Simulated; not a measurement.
According to DFT-r²SCAN with PAW potentials, WSe2 in the hexagonal phase (P6_3/mmc; W on 2c, Se on 4f) relaxes to a = 3.315 Å, c = 13.722 Å. W has 6 nearest neighbours from 2.53 Å (trigonal prismatic); Se has 3 nearest neighbours from 2.53 Å (trigonal pyramidal). Its formation energy from the elements is -0.61 eV/atom, with no fitted shifts.

It is gapped at this level: 1.33 eV (indirect). The valence maximum lies at Γ and the conduction minimum on the K–Γ line, 46 % of the way from K (6 equivalent valleys).

Measured, for comparison: gap (eV) 1.20 [bulk 2H; room temperature; as given in Carlos M. O. Bastos, Rafael Besse, Juarez L. F. Da Silva et al., Physical Review Materials (2019), arXiv:1903.08112] against 1.33 (no spin–orbit coupling); a (Å) 3.282 [room temperature; 300 K; as given in arXiv:1605.07067] against 3.315; c (Å) 12.960 [room temperature; 300 K; as given in arXiv:1605.07067] against 13.722. The calculation is for a static lattice.

Symmetry was held in the r²SCAN relaxation. The run is not spin-polarised. A crystal of weakly bound layers computed without a dispersion correction: the cell and the soft elastic constants depend strongly on that. The references are the lowest solids computed at this level, not always the standard phases. Scalar-relativistic: spin–orbit coupling is off unless named, which matters more the heavier the elements.

Potentials: the later of the program's two PAW sets.
